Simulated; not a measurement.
Results of PBE+SOC (PAW) for rock-salt CsF.

Numerical settings: plane-wave cutoff 520 eV, 10×10×10 k mesh, Fermi–Dirac smearing 0.01 eV, PAW data made under PBE.

Properties against volume:

| V (Å³/atom) | P (GPa) | direct gap at Γ (eV) | smallest gap on the k mesh (eV) |
|---|---|---|---|
| 26.892 | 1.51 | 5.827 | 5.481 |
| 27.464 | 0.95 | 5.723 | 5.407 |
| 28.037 | 0.45 | 5.622 | 5.335 |
| 28.609 | 0.00 | 5.526 | 5.265 |
| 29.181 | -0.39 | 5.434 | 5.197 |
| 29.753 | -0.74 | 5.345 | 5.132 |
| 30.325 | -1.04 | 5.260 | 5.068 |

The fundamental gap (5.26 eV at the equilibrium volume, with added k points) lies elsewhere than Γ–Γ.

Measured, for comparison: band gap 9.9 eV (temperature not stated, no zero-point or thermal correction, our sources range from 9.90 to 10.00; as tabulated in Aguado et al. (1998), arXiv:cond-mat/9809176).

The program is a code for electronic structure.
